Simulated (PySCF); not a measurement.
**CH3N (methanimine): M06-2X/cc-pVTZ**

What is the energy change on altering one bond length of CH3N (methanimine) at M06-2X/cc-pVTZ? Input form: a Python script.

The results are computed with PySCF 2.14.0.

2 further runs of the same task are left out: 2 set aside as unsound or not needed.

**Measured values to compare with.**

From NIST CCCBDB, for the gas: dipole moment 2 D.

The runs below are set against these values where they give the same quantity.

**1. The structure to begin with**

CH3N: 5 atoms, total charge 0, spin state singlet. As SMILES, `C=N`. Geometry: relaxed at PBE0-D4/def2-TZVP.

Bond lengths: C1–N2 1.261 Å, C1–H3 1.096 Å, C1–H4 1.092 Å, N2–H5 1.021 Å. Angles: C1–N2–H5 111.0°, N2–C1–H3 124.9°, N2–C1–H4 118.8°, H3–C1–H4 116.3°.

**2. A single-point energy at M06-2X/cc-pVTZ**

File job.py:

```python
from pyscf import gto, dft

molecule = gto.Mole()
molecule.atom = '''
C     -0.037200    -0.386500     0.038000
N      0.623200     0.654300    -0.225900
H     -1.090200    -0.400600     0.342700
H      0.457500    -1.356900    -0.036200
H      0.046700     1.489800    -0.118600
'''
molecule.charge = 0
molecule.max_memory = 1860
molecule.verbose = 3
molecule.basis = 'cc-pvtz'
molecule.build()

myscf = dft.RKS(molecule, xc='m06-2x')
myscf.conv_tol = 1e-10
myscf.grids.level = 5
myscf.kernel()
if not myscf.converged:
    myscf = myscf.newton().run(myscf.mo_coeff, myscf.mo_occ)

e_tot = myscf.e_tot
print(f'total energy: {e_tot:.8f} hartree')
```

On the command line:

```console
$ OMP_NUM_THREADS=1 python job.py
```

Log:

```text
converged SCF energy = -94.6189574104749
total energy: -94.61895741 hartree
```

Run time: 14 s. Hardware: 1 thread of Intel Xeon Platinum 8488C (Sapphire Rapids), shared host; peak memory 0.55 GiB.

**3. The distorted shape at the same level**

File calc.py:

```python
from pyscf import gto, dft

molecule = gto.M(
    atom='''
C       -0.235299      -0.698706       0.117161
N        0.623200       0.654300      -0.225900
H       -1.288299      -0.712806       0.421861
H        0.259401      -1.669106       0.042961
H        0.046700       1.489800      -0.118600
''',
    basis='cc-pvtz',
    verbose=3,
    charge=0,
    max_memory=1860,
    spin=0,
)

mf = dft.RKS(molecule)
mf.xc = 'm06-2x'
mf.conv_tol = 1e-10
mf.grids.level = 5
mf.kernel()
if not mf.converged:
    mf = mf.newton().run(mf.mo_coeff, mf.mo_occ)

energy = mf.e_tot
print(f'total energy: {energy:.8f} hartree')
```

On the command line:

```console
$ OMP_NUM_THREADS=1 python calc.py
```

Log:

```text
converged SCF energy = -94.5168568570424
total energy: -94.51685686 hartree
```

It took 17 s on 1 thread of Intel Xeon Platinum 8488C (Sapphire Rapids), shared host; peak memory 0.55 GiB.

**4. Outcome**

Level: M06-2X/cc-pVTZ.

```
                                                         quantity         value
                                        first shape: total energy  -94.61896 Eh
                                       first shape: dipole moment        1.99 D
                                         first shape: HOMO energy      -9.24 eV
                                         first shape: LUMO energy       0.75 eV
                                       first shape: HOMO–LUMO gap       9.99 eV
                                    distorted shape: total energy  -94.51686 Eh
                                   distorted shape: dipole moment        2.36 D
                                     distorted shape: HOMO energy      -9.01 eV
                                     distorted shape: LUMO energy      -1.42 eV
                                   distorted shape: HOMO–LUMO gap       7.59 eV
energy change with the C1–N2 bond stretched from 1.261 to 1.639 Å      2.778 eV
```

In words: With the C1–N2 bond stretched from 1.261 to 1.639 Å the energy rises by 2.78 eV (268 kJ/mol). The first shape isn't relaxed at this level, so the change isn't measured from a minimum. Experiment gives 2.00 D for the dipole moment (NIST CCCBDB), so the computed value is within 0.01 D.
